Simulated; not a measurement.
**CHO₂+: geometry and frequencies at several levels**

Aim: geometry and frequencies at several levels, for CHO₂+, with the cost of each level. Charge +1.

Method: the levels named in each step.

## (1) The structure to begin with

Bond lengths: O1–C2 1.114 Å, C2–O3 1.187 Å, O3–H4 0.985 Å. Angles: O1–C2–O3 174.0°, C2–O3–H4 137.2°.

As a file:

```xyz
4

O     1.1752   -0.0950   -0.0892
C     0.0675    0.0105   -0.0322
O    -1.1069    0.0598    0.1345
H    -1.8877    0.4345   -0.3346
```

## (2) A rough first relaxation, PBE-D4/def2-SVP

The input, input.yaml:

```yaml
crystal:
  periodic: [false, false, false]
  atoms:
    - { symbol: O, position_ang: [1.1752, -0.09504, -0.08924] }
    - { symbol: C, position_ang: [0.06746, 0.0105, -0.03217] }
    - { symbol: O, position_ang: [-1.10692, 0.05978, 0.13447] }
    - { symbol: H, position_ang: [-1.88767, 0.43449, -0.33457] }
total_charge: 1
basis:
  gaussian: { orbitals: def2-SVP }
hamiltonian:
  xc: pbe
  dispersion: d4
relax:
  f_tol: 0.03
  max_steps: 200
```

Launch:

```bash
dft run input.yaml --threads 2 --pin off --max-ram 5120MiB --backend cpu --events-out ev --progress --plain --runs-dir out
```

After this run come: Relaxation, HF/STO-3G; Frequencies, HF/STO-3G; Relaxation, HF/6-31G*; Frequencies, HF/6-31G*; Relaxation, LDA/def2-SVP; Frequencies, LDA/def2-SVP; Relaxation, PBE-D4/def2-SVP; Frequencies, PBE-D4/def2-SVP; Relaxation, PBE0-D4/def2-TZVPP; Relaxation, MP2/def2-TZVPP; Frequencies, MP2/def2-TZVPP.

What does the calculation give? Wanted: O1–C2 at MP2/def2-TZVPP; C2–O3 at MP2/def2-TZVPP; frequencies at MP2/def2-TZVPP.

As calculated:

| quantity | value |
| --- | --- |
| O1–C2 at MP2/def2-TZVPP | 1.134 Å |
| C2–O3 at MP2/def2-TZVPP | 1.227 Å |
| frequencies at MP2/def2-TZVPP | 535 to 3553 cm⁻¹ |

**Reading.** The O–C distance spreads over 0.052 Å, from HF/6-31G* (shortest) to HF/STO-3G. The geometry at MP2/def2-TZVPP gives a rotational constant C of 10520 MHz for the commonest isotopes; measured is 10609.4 MHz (“Accurate sub-millimetre rest-frequencies for HOCO^+ and DOCO^+ ions”, 2017, arxiv:1703.08609), a miss of -0.8 %. Ground-state constants hold zero-point motion. The misses by level: HF/STO-3G -7.4 % (6.7 s); HF/6-31G* +3.0 % (4 s); LDA/def2-SVP -0.1 % (4.1 s); PBE-D4/def2-SVP -1.4 % (3.6 s); PBE0-D4/def2-TZVPP +1.1 % (12 s); MP2/def2-TZVPP -0.8 % (26 s). No mode is imaginary, so the geometry is a minimum.

**Sources of the measured values.**

From “Accurate sub-millimetre rest-frequencies for HOCO^+ and DOCO^+ ions”, 2017, arxiv:1703.08609, for the gas of CHO2+: rotational constant 10609.4 ± 0.00028 MHz.

Run times: 12 timed runs behind this (inputs of 4 atoms) took 1.7 to 24 s of wall time each (median 4.1 s), on 2 threads of Intel Xeon Platinum 8259CL (Skylake/Cascade Lake). Of these: PBE-D4/def2-SVP relaxation, 2.1 s; LDA/def2-SVP relaxation, 2.4 s; LDA/def2-SVP vibrational analysis, 3.7 s; PBE0-D4/def2-TZVPP relaxation, 6.3 s; MP2/def2-TZVPP relaxation, 16 s; MP2/def2-TZVPP vibrational analysis, 24 s. Each time covers all that its run computed. The hosts were shared with other jobs. The program was a development build.
